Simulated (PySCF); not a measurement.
# TPSS/def2-TZVPP run of O3 (ozone)

What is the vertical singlet–triplet gap of O3 (ozone) at TPSS/def2-TZVPP? The job is set up through a Python script.

The results are computed with PySCF 2.14.0.

3 further runs of the same task are left out: 3 set aside as unsound or not needed. Runs told in other sessions of the task aren't counted.

**What was measured.**

NIST CCCBDB quotes, for the gas: dipole moment 0.53 D.

The results are compared with them further down.

## Step 1: The structure to begin with

O3: 3 atoms, total charge 0, spin state singlet. SMILES: `O=[O+][O-]`. The coordinates come from a PBE0-D4/def2-TZVP relaxation.

Bond lengths: O1–O2 1.238 Å, O2–O3 1.238 Å. Angles: O1–O2–O3 118.4°.

## Step 2: The energy at TPSS/def2-TZVPP

job.py reads:

```python
from pyscf import gto, dft

mol = gto.M(
    atom='''
O      0.848700    -0.535900     0.409500
O     -0.228900    -0.317600    -0.159400
O     -0.619800     0.853500    -0.250100
''',
    spin=0,
    charge=0,
    verbose=3,
    max_memory=1860,
    basis='def2-tzvpp',
)

myscf = dft.RKS(mol, xc='tpss')
myscf.conv_tol = 1e-10
myscf.grids.level = 5
myscf.kernel()
if not myscf.converged:
    myscf = myscf.newton().run(myscf.mo_coeff, myscf.mo_occ)

e_tot = myscf.e_tot
print(f'total energy: {e_tot:.8f} hartree')
```

Launch:

```console
$ OMP_NUM_THREADS=1 python job.py
```

The log of the run:

```text
converged SCF energy = -225.559182564421
total energy: -225.55918256 hartree
```

It took 18 s on 1 thread of Arm Neoverse V1, shared host; peak memory 0.48 GiB.

## Step 3: The triplet at the same level

calc.py reads:

```python
from pyscf import gto, dft

system = gto.Mole()
system.atom = '''
O    0.848700  -0.535900   0.409500
O   -0.228900  -0.317600  -0.159400
O   -0.619800   0.853500  -0.250100
'''
system.verbose = 3
system.basis = 'def2-tzvpp'
system.max_memory = 1860
system.spin = 2
system.build()

mf = dft.UKS(system, xc='tpss')
mf.grids.level = 5
mf.conv_tol = 1e-10
mf.kernel()
if not mf.converged:
    mf = mf.newton().run(mf.mo_coeff, mf.mo_occ)

e_tot = mf.e_tot
print(f'total energy: {e_tot:.8f} hartree')
```

Launch:

```console
$ OMP_NUM_THREADS=1 python calc.py
```

The log of the run:

```text
WARN: HOMO -0.211649444681498 >= LUMO -0.320040349930383

WARN: HOMO -0.217145101251049 >= LUMO -0.231655865875765

WARN: HOMO -0.217797980871559 >= LUMO -0.254865108178802

WARN: HOMO -0.231107072269189 >= LUMO -0.262585870345808

WARN: HOMO -0.22650034314011 >= LUMO -0.255967477594562

WARN: HOMO -0.226340270544846 >= LUMO -0.25607659092767

WARN: HOMO -0.228172200230681 >= LUMO -0.257154002015303

WARN: HOMO -0.227518257608573 >= LUMO -0.256398881003458

WARN: HOMO -0.227553269639415 >= LUMO -0.256432348389191

WARN: HOMO -0.227540064206543 >= LUMO -0.256421389907907

WARN: HOMO -0.227540719582436 >= LUMO -0.256422527901958

WARN: HOMO -0.227540851296759 >= LUMO -0.256422930895969

WARN: HOMO -0.227540835760969 >= LUMO -0.256422891593141

WARN: HOMO -0.227540865124794 >= LUMO -0.256422614769994

WARN: HOMO -0.227540995391777 >= LUMO -0.25642273687318

WARN: HOMO -0.227540869276595 >= LUMO -0.256422624015721

converged SCF energy = -225.505237040477  <S^2> = 2.006498  2S+1 = 3.0043289
total energy: -225.50523704 hartree
```

It took 50 s on 1 thread of Arm Neoverse V1, shared host; peak memory 0.5 GiB.

## Step 4: What came out

Level: TPSS/def2-TZVPP.

| quantity | value |
| --- | --- |
| singlet: total energy | -225.55918 Eh |
| singlet: dipole moment | 0.65 D |
| singlet: HOMO energy | -7.83 eV |
| singlet: LUMO energy | -5.68 eV |
| singlet: HOMO–LUMO gap | 2.14 eV |
| triplet: total energy | -225.50524 Eh |
| triplet: dipole moment | 0.46 D |
| triplet: HOMO energy (highest over α and β) | -6.19 eV |
| triplet: ⟨S²⟩ | 2.006 |
| vertical energy of the triplet above the singlet | 1.468 eV |

At this shape the triplet lies 1.47 eV (34 kcal/mol) above the singlet. At TPSS/def2-TZVPP: The measured dipole moment is 0.53 D (NIST CCCBDB); the computed value is 0.12 D (23 %) too high.
